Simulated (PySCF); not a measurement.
# CH₂S: geometry, coupled-cluster ionisations and excitations

What coupled-cluster ionisations and excitations should CH₂S (`C=S`) show?

The runs use PySCF 2.14.0, with density-fitted response routines of our own; the level of theory stands in each step. All values are computed, except where a source is named. Atoms are numbered from 0 throughout.

## Step 1: The starting structure

4 atoms, charge 0, multiplicity 1; geometry from: GFN2-xTB.

Bonds of the start (Å): C0–S1 1.61, C0–H2 1.08, C0–H3 1.08.

## Step 2: Geometry optimisation at PBE0-D3(BJ)/def2-TZVP

What the job is given:

```
{"job": {"xc": "PBE0", "basis": "def2-TZVP", "d3": "d3bj", "grid": 2, "kind": "geom"}, "charge": 0, "multiplicity": 1}
C     -1.055600     0.127000     0.249060
S      0.496200    -0.059690    -0.117080
H     -1.627740     0.968120    -0.120270
H     -1.578990    -0.582310     0.876910
```

**Question.** This job is followed by: EOM-CCSD/cc-pVTZ, vertical, frozen core, gas phase. Predict these results of the whole session: point group; rotational constants (main isotopes); correlation energy, MP2 and CCSD; T1 diagnostic; first ionisation (EOM-IP-CCSD).

As calculated:

```
                            quantity                     value
                         point group                       C2v
rotational constants (main isotopes)  294.29, 17.94, 16.91 GHz
    correlation energy, MP2 and CCSD           -9.11, -9.78 eV
                       T1 diagnostic                    0.0165
      first ionisation (EOM-IP-CCSD)                   9.26 eV
```

**Reading.** Relaxing lowered the energy by 0.003 eV in 3 steps; the close pair that moved most is C0–H3, from 1.082 to 1.090 Å. No frequency check was run at this level, so the end point may be a saddle. MP2 recovers 93 % of the CCSD correlation energy. For the hole of the first ionisation, Koopmans' theorem lies 0.27 eV above EOM-IP-CCSD.

**Sources of the measured values.**

Thioformaldehyde, $\mathrm{H_2CS}$: gas-phase measurements on the free molecule

The rotational constants of the ground vibrational state are the best established values. For the main isotopologue, made by pyrolysis of trimethylene sulfide, a combined fit of rotational and infrared data in Watson's S reduction gives $(B+C)/2 = 17175.74627 \pm 0.00015$ MHz, $(B-C)/4 = 261.624045 \pm 0.000017$ MHz and $A-(B+C)/2 = 274437.607 \pm 0.011$ MHz [2]. Uncertainties here and below are one standard deviation where they come from the fits. The separate constants are $A_0 = 291613.34$, $B_0 = 17698.994$ and $C_0 = 16652.498$ MHz [1].

For $\mathrm{H_2C^{34}S}$, $(B+C)/2$ is $16882.91166 \pm 0.00011$ MHz and $A-(B+C)/2$ is $274729.46 \pm 0.19$ MHz [2]. $\mathrm{H_2{}^{13}CS}$ has $B_0 = 16998.786$ and $C_0 = 16031.192$ MHz, and HDCS has $A_0 = 202715.3$, $B_0 = 16110.811$ and $C_0 = 14891.548$ MHz [1].

One shift is decisive when these constants are set beside a calculated geometry. The equilibrium constants are larger than the ground-state ones, by about 1 % in $A$ and about half a percent in $B$ and $C$, which is far more than the experimental uncertainty.

Four fundamentals of the main isotopologue come from the combined fit, which treats their upper states as interacting [2]:
- $\nu_4$ (out-of-plane bend): $990.182588 \pm 0.000019$ cm$^{-1}$
- $\nu_6$ ($\mathrm{CH_2}$ rock): $991.020207 \pm 0.000019$ cm$^{-1}$
- $\nu_3$ (C=S stretch): $1059.205183 \pm 0.000017$ cm$^{-1}$
- $\nu_2$ ($\mathrm{CH_2}$ bend): $1455.495737 \pm 0.000025$ cm$^{-1}$

The $\nu_4$ and $\nu_6$ levels lie only 0.84 cm$^{-1}$ apart, so a calculation can easily reverse their order.

The $\mathrm{CH_2}$ stretches, quoted from earlier infrared work, are at 2971.03 cm$^{-1}$ ($\nu_1$, symmetric) and 3024.62 cm$^{-1}$ ($\nu_5$, antisymmetric) [2]. Harmonic values for these two modes lie higher, by roughly 4 to 5 %.

Hyperfine structure in the rotational spectrum of $\mathrm{H_2C^{33}S}$ gives the $^{33}$S quadrupole coupling constants $\chi_{aa} = -11.889 \pm 0.012$, $\chi_{bb} = 49.967 \pm 0.016$ and $\chi_{cc} = -38.078 \pm 0.016$ MHz [1]. The tensor is traceless, so only two of the three are independent.

Two effective structures agree within their uncertainties. The $r_{I,\epsilon}$ fit to ground-state moments of inertia of several isotopologues gives $r(\mathrm{CS}) = 161.025 \pm 0.030$ pm, $r(\mathrm{CH}) = 109.246 \pm 0.021$ pm and an H–C–S angle of $121.562 \pm 0.012^\circ$ [1]. An earlier substitution structure, quoted in the same paper, has $161.08 \pm 0.09$ pm, $109.25 \pm 0.09$ pm and $121.57 \pm 0.03^\circ$ [1]. Neither is an equilibrium geometry.

The dipole moment, which lies along the $a$ axis, is 1.6491 D, a value that both papers take from earlier work [1][2].

The least secure value is $\nu_4$ of $\mathrm{H_2C^{34}S}$, $990.02140 \pm 0.00011$ cm$^{-1}$, obtained from Coriolis perturbations in the rotational spectrum [2]. The energies of the other three excited states were estimated and held fixed in that analysis [2]. The quoted uncertainty therefore depends on those estimates, and the true one is probably larger.

Sources

[1] "Laboratory spectroscopic study of isotopic thioformaldehyde, H$_{2}$CS, and determination of its equilibrium structure" (2018, arXiv:1812.01554)
[2] "Rotational spectroscopy of the thioformaldehyde isotopologues H$_2$CS and H$_2$C$^{34}$S in four interacting excited vibrational states and an account on the rotational spectrum of thioketene, H$_2$CCS" (2023, arXiv:2309.08992)

Cost: of two timed runs behind this (inputs of 4 atoms), the shorter needed 3.9 s of wall time and the longer 7.5 s, on 2 threads of Arm Neoverse V1 or Intel Xeon Platinum 8488C (Sapphire Rapids). Of these: PBE0-D3(BJ)/def2-TZVP geometry optimisation, 3.9 s. The hosts were shared, so the times are rough.
